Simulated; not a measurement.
# MgNH (triplet): one geometry, many settings at scale of all distances = 1.746

Aim: run MgNH (triplet) at one geometry under a spread of methods and options, and see what each costs and gives.

The runs use an electronic-structure code, Gaussian basis; the settings change from run to run.

22 further runs of the same task are left out: 8 for a known fault of the program, 10 that didn't finish, 4 set aside as unsound or not needed. Runs told in other sessions of the task aren't counted.

**1. The geometry**

The geometry derives from a PBE0/def2-TZVP stationary point (not a proven minimum). All distances are scaled together.

3 atoms, charge 0, spin multiplicity 3.

Atoms are counted from 1 here; the program's logs count them from 0.

No contacts short enough for the rule that draws bonds.

**2. HF (ROHF)/def2-SVP**

Input file in.yaml:

```yaml
crystal:
  periodic: [false, false, false]
  atoms:
    - {symbol: N, position_ang: [0.000000, 0.000000, 0.506747]}
    - {symbol: Mg, position_ang: [0.000000, 0.000000, -2.778701]}
    - {symbol: H, position_ang: [0.000000, 0.000000, 2.271953]}
basis:
  gaussian: {orbitals: def2-SVP}
magnetization: {spin_polarized: false, initial_magnetization: 2}
hamiltonian: {xc: hf}
output: {orbitals: {seedname: orbitals}}
```

Run with:

```bash
$ dft run in.yaml --threads 1 --pin off --events-out ev --progress --plain --max-ram 2393MiB
```

Log:

```text
Functional definition: HF
  name "HF"
  cite "Fock, Z. Phys. 61, 126 (1930) doi:10.1007/BF01340294"
  parent pbe
  exchange = exact_x
  correlation = 0
335 factors; integrals over basis functions are off by at most 1.7e-3 eV
mean field evaluation 1: about -6914.0506 eV, gradient 2.6e1 eV
mean field evaluation 2: about -6914.0679 eV, gradient 2.6e1 eV
mean field evaluation 4: about -6915.6514 eV, gradient 1.8e1 eV
mean field evaluation 8: about -6916.7390 eV, gradient 3.5e0 eV
mean field evaluation 16: about -6917.1584 eV, gradient 2.0e-1 eV
mean field evaluation 32: about -6912.1736 eV, gradient 2.1e1 eV
mean field evaluation 64: about -6913.1016 eV, gradient 3.3e1 eV
mean field evaluation 96: about -6920.0235 eV, gradient 3.3e0 eV
mean field evaluation 128: about -6917.0552 eV, gradient 1.6e0 eV
mean field evaluation 160: about -6900.7566 eV, gradient 4.9e1 eV
mean field evaluation 192: about -6915.1948 eV, gradient 2.6e0 eV
mean field -6920.09511956 eV, -254.3088050348 hartree, gradient 4.5e-6 eV, S^2 2.000000; 7 other end points of the search recorded, 0 dependent functions left out
reference -6920.09511956 eV, -254.3088050348 hartree; 11, 9 occupied and 26, 28 virtual orbitals, 335 factors
Total energy: -6920.09511956 eV, -254.3088050348 hartree
```

It took 0.57 s on 1 thread of INTEL XEON PLATINUM 8581C at 2.10GHz, shared host.

**3. MRCISD+Q(relaxed)(8,5)/6-31G**

Edit in.yaml of step 2 so:

```diff
@@ -7,5 +7,6 @@
 basis:
-  gaussian: {orbitals: def2-SVP}
+  gaussian: {orbitals: 6-31G}
 magnetization: {spin_polarized: false, initial_magnetization: 2}
-hamiltonian: {xc: hf}
-output: {orbitals: {seedname: orbitals}}
+correlation: {method: fic_mrcisd_q_relaxed, electrons: valence, active_space: {window: {electrons: 8, orbitals: 5}, states: [{multiplicity: 3, weights: [1, 1, 1, 1]}], root: 0}}
+accuracy: high
+scf: {lower_state_search: off}
```

Same command.

Log, cut to the lines that bear on the results:

```text
Functional definition: HF
  name "HF"
  cite "Fock, Z. Phys. 61, 126 (1930) doi:10.1007/BF01340294"
  parent pbe
[...]
514 factors; integrals over basis functions are off by at most 4.1e-9 eV
[...]
mean field -6920.95032301 eV, -254.3402331820 hartree, gradient 2.7e-8 eV, S^2 2.000000; 0 other end points of the search recorded, 0 dependent functions left out
reference -6920.95032301 eV, -254.3402331820 hartree; 11, 9 occupied and 13, 15 virtual orbitals, 514 factors
state -6921.82619300 eV, -254.3724208104 hartree
state -6920.24851245 eV, -254.3144421198 hartree
state -6920.19734463 eV, -254.3125617368 hartree
state -6918.54903804 eV, -254.2519875870 hartree
contracted CI cycle   1: correlation 0.00000000 eV, 0.0000000000 hartree, residual 1.35e1 eV
contracted CI cycle   2: correlation -3.97261028 eV, -0.1459907352 hartree, residual 4.40e0 eV
[...]
contracted CI cycle  24: correlation -4.19705667 eV, -0.1542389878 hartree, residual 7.14e-6 eV
contracted CI cycle  25: correlation -4.19705667 eV, -0.1542389878 hartree, residual 4.13e-6 eV
contracted CI cycle  26: correlation -4.19705667 eV, -0.1542389878 hartree, residual 2.63e-6 eV
contracted CI cycle  27: correlation -4.19705667 eV, -0.1542389878 hartree, residual 1.59e-6 eV
contracted CI cycle  28: correlation -4.19705667 eV, -0.1542389878 hartree, residual 7.61e-7 eV
contracted CI cycle  29: correlation -4.19705667 eV, -0.1542389878 hartree, residual 3.48e-7 eV
contracted CI cycle  30: correlation -4.19705667 eV, -0.1542389878 hartree, residual 1.64e-7 eV
contracted CI cycle  31: correlation -4.19705667 eV, -0.1542389878 hartree, residual 7.03e-8 eV
state -6918.54903804 eV, -254.2519875870 hartree; corrected -6924.09664314 eV, -254.4558583143 hartree
Total energy: -6927.86324301 eV, -254.5942783063 hartree
Checks for a lower state left out: stability, starts, cluster_reference, orbital_swaps, neighbouring_geometries, increment
```

It took 2.6 s on 1 thread of INTEL XEON PLATINUM 8581C at 2.10GHz, shared host.

From the report: 2 determinants; active occupations (of the averaged states) 2.00, 1.75, 1.50, 1.50, 1.25.

**4. MRCISD+Q(relaxed)(2,5)/def2-SVP**

Input file in.yaml:

```yaml
crystal:
  periodic: [false, false, false]
  atoms:
    - {symbol: N, position_ang: [0.000000, 0.000000, 0.506747]}
    - {symbol: Mg, position_ang: [0.000000, 0.000000, -2.778701]}
    - {symbol: H, position_ang: [0.000000, 0.000000, 2.271953]}
basis:
  gaussian: {orbitals: def2-SVP}
magnetization: {spin_polarized: false, initial_magnetization: 2}
correlation: {method: fic_mrcisd_q_relaxed, electrons: outside_noble_gas, active_space: {window: {electrons: 2, orbitals: 5}, states: [{multiplicity: 3, weights: [0.5, 1]}]}}
accuracy: high
```

Same command.

Log, cut to the lines that bear on the results:

```text
Functional definition: HF
  name "HF"
  cite "Fock, Z. Phys. 61, 126 (1930) doi:10.1007/BF01340294"
  parent pbe
[...]
654 factors; integrals over basis functions are off by at most 3.9e-9 eV
[...]
mean field -6920.09514768 eV, -254.3088060681 hartree, gradient 1.3e-8 eV, S^2 2.000000; 10 other end points of the search recorded, 0 dependent functions left out
reference -6920.09514768 eV, -254.3088060681 hartree; 11, 9 occupied and 26, 28 virtual orbitals, 654 factors
state -6919.34127765 eV, -254.2811018556 hartree
state -6916.46654864 eV, -254.1754575130 hartree
contracted CI cycle   1: correlation 0.00000000 eV, 0.0000000000 hartree, residual 1.79e1 eV
contracted CI cycle   2: correlation -4.87030619 eV, -0.1789804514 hartree, residual 4.68e0 eV
contracted CI cycle   3: correlation -5.37026860 eV, -0.1973537308 hartree, residual 2.04e0 eV
[...]
contracted CI cycle  21: correlation -4.40731754 eV, -0.1619659323 hartree, residual 3.77e-5 eV
contracted CI cycle  22: correlation -4.40731754 eV, -0.1619659323 hartree, residual 2.13e-5 eV
contracted CI cycle  23: correlation -4.40731754 eV, -0.1619659323 hartree, residual 1.53e-5 eV
contracted CI cycle  24: correlation -4.40731754 eV, -0.1619659323 hartree, residual 1.54e-5 eV
contracted CI cycle  25: correlation -4.40731754 eV, -0.1619659323 hartree, residual 8.85e-6 eV
contracted CI cycle  26: correlation -4.40731754 eV, -0.1619659323 hartree, residual 3.27e-6 eV
contracted CI cycle  27: correlation -4.40731754 eV, -0.1619659323 hartree, residual 1.29e-6 eV
contracted CI cycle  28: correlation -4.40731754 eV, -0.1619659323 hartree, residual 5.48e-7 eV
contracted CI cycle  29: correlation -4.40731754 eV, -0.1619659323 hartree, residual 2.09e-7 eV
state -6916.46654864 eV, -254.1754575130 hartree; corrected -6921.67835612 eV, -254.3669879054 hartree
Total energy: -6923.17559262 eV, -254.4220103318 hartree
```

It took 4.1 s on 1 thread of INTEL XEON PLATINUM 8581C at 2.10GHz, shared host.

From the report: 17 determinants; active occupations (of the averaged states) 1.00, 0.67, 0.33, 0.00, 0.00.

**5. NEVPT4(SD)(4,6)/6-31G**

Input file in.yaml:

```yaml
crystal:
  periodic: [false, false, false]
  atoms:
    - {symbol: N, position_ang: [0.000000, 0.000000, 0.506747]}
    - {symbol: Mg, position_ang: [0.000000, 0.000000, -2.778701]}
    - {symbol: H, position_ang: [0.000000, 0.000000, 2.271953]}
basis:
  gaussian: {orbitals: 6-31G}
magnetization: {spin_polarized: false, initial_magnetization: 2}
correlation: {method: fic_nevpt4_sd, electrons: all, active_space: {window: {electrons: 4, orbitals: 6}, states: [{multiplicity: 3, weights: [1, 1, 1, 0.5]}, {multiplicity: 5, weights: [1]}]}}
```

The command is unchanged.

Log, cut to the lines that bear on the results:

```text
Functional definition: HF
  name "HF"
  cite "Fock, Z. Phys. 61, 126 (1930) doi:10.1007/BF01340294"
  parent pbe
[...]
499 factors; integrals over basis functions are off by at most 1.6e-7 eV
[...]
mean field -6922.95494950 eV, -254.4139018467 hartree, gradient 1.9e-6 eV, S^2 2.000000; 3 other end points of the search recorded, 0 dependent functions left out
reference -6922.95494950 eV, -254.4139018467 hartree; 11, 9 occupied and 13, 15 virtual orbitals, 499 factors
state -6925.23540846 eV, -254.4977071676 hartree
state -6921.85853893 eV, -254.3736095015 hartree
state -6921.85853893 eV, -254.3736095015 hartree
state -6921.14206731 eV, -254.3472796552 hartree
state -6925.23540846 eV, -254.4977071676 hartree; corrected -6927.20177109 eV, -254.5699696616 hartree
state -6921.85853893 eV, -254.3736095015 hartree; corrected -6923.77023666 eV, -254.4438630972 hartree
[...]
state -6921.22337746 eV, -254.3502677479 hartree; corrected -6924.46353716 eV, -254.4693414208 hartree
state -6920.91289403 eV, -254.3388576925 hartree; corrected -6924.24071405 eV, -254.4611528224 hartree
state -6921.18815081 eV, -254.3489731925 hartree
state -6921.18815081 eV, -254.3489731925 hartree; corrected -6924.37406485 eV, -254.4660533739 hartree
state -6923.64298017 eV, -254.4391865075 hartree; corrected -6926.99823582 eV, -254.5624898785 hartree
state -6921.22501914 eV, -254.3503280786 hartree; corrected -6924.45981946 eV, -254.4692047976 hartree
state -6921.22337746 eV, -254.3502677479 hartree; corrected -6924.46353716 eV, -254.4693414208 hartree
state -6920.91289403 eV, -254.3388576925 hartree; corrected -6924.24071405 eV, -254.4611528224 hartree
state -6921.18815081 eV, -254.3489731925 hartree; corrected -6924.37406485 eV, -254.4660533739 hartree
WARN: the results are in doubt because another end's mean lies 1.179 eV lower, and its corrected mean 0.137 eV higher
Total energy: -6924.98133651 eV, -254.4883701960 hartree
In doubt: another end's mean lies 1.179 eV lower, and its corrected mean 0.137 eV higher
```

Run time: 5 s. Hardware: 1 thread of INTEL XEON PLATINUM 8581C at 2.10GHz, shared host.

From the report: 56 determinants; active occupations (of the averaged states) 1.19, 1.01, 1.01, 0.45, 0.23, 0.12. Mind the lines of doubt at the end of the log.

**6. MRCISD+Q(relaxed)(4,4)/6-31G**

Input file in.yaml:

```yaml
crystal:
  periodic: [false, false, false]
  atoms:
    - {symbol: N, position_ang: [0.000000, 0.000000, 0.506747]}
    - {symbol: Mg, position_ang: [0.000000, 0.000000, -2.778701]}
    - {symbol: H, position_ang: [0.000000, 0.000000, 2.271953]}
basis:
  gaussian: {orbitals: 6-31G}
magnetization: {spin_polarized: false, initial_magnetization: 2}
correlation: {method: fic_mrcisd_q_relaxed, electrons: outside_noble_gas, active_space: {window: {electrons: 4, orbitals: 4}}}
```

The command is unchanged.

Log, cut to the lines that bear on the results:

```text
Functional definition: HF
  name "HF"
  cite "Fock, Z. Phys. 61, 126 (1930) doi:10.1007/BF01340294"
  parent pbe
[...]
296 factors; integrals over basis functions are off by at most 2.2e-4 eV
[...]
mean field -6922.95491467 eV, -254.4139005669 hartree, gradient 1.9e-6 eV, S^2 2.000000; 3 other end points of the search recorded, 0 dependent functions left out
reference -6922.95491467 eV, -254.4139005669 hartree; 11, 9 occupied and 13, 15 virtual orbitals, 296 factors
state -6925.12407285 eV, -254.4936156596 hartree
contracted CI cycle   1: correlation 0.00000000 eV, 0.0000000000 hartree, residual 9.31e0 eV
contracted CI cycle   2: correlation -1.86441209 eV, -0.0685158804 hartree, residual 1.94e0 eV
contracted CI cycle   3: correlation -1.94972374 eV, -0.0716510260 hartree, residual 8.04e-1 eV
contracted CI cycle   4: correlation -1.96712631 eV, -0.0722905584 hartree, residual 2.40e-1 eV
[...]
contracted CI cycle  12: correlation -2.35177102 eV, -0.0864259907 hartree, residual 1.34e-2 eV
contracted CI cycle  13: correlation -2.35177880 eV, -0.0864262768 hartree, residual 1.01e-2 eV
contracted CI cycle  14: correlation -2.35178347 eV, -0.0864264483 hartree, residual 7.24e-3 eV
contracted CI cycle  15: correlation -2.35178544 eV, -0.0864265207 hartree, residual 4.26e-3 eV
contracted CI cycle  16: correlation -2.35178630 eV, -0.0864265522 hartree, residual 3.30e-3 eV
contracted CI cycle  17: correlation -2.35178685 eV, -0.0864265725 hartree, residual 2.54e-3 eV
contracted CI cycle  18: correlation -2.35178710 eV, -0.0864265817 hartree, residual 1.36e-3 eV
contracted CI cycle  19: correlation -2.35178717 eV, -0.0864265843 hartree, residual 7.25e-4 eV
state -6921.30882587 eV, -254.3534079189 hartree; corrected -6923.91032328 eV, -254.4490111856 hartree
state -6925.12407285 eV, -254.4936156596 hartree; corrected -6927.26377146 eV, -254.5722481332 hartree
Total energy: -6927.26377146 eV, -254.5722481332 hartree
```

Wall time 1.5 s (1 thread of INTEL XEON PLATINUM 8581C at 2.10GHz, shared host).

From the report: 10 determinants; active occupations 1.69, 1.00, 1.00, 0.31.

[end of part 1 of 2]

Hardware used for the timed runs behind this: one thread of Intel Xeon Platinum 8581C. The machines were shared with other jobs. The program was a development build.
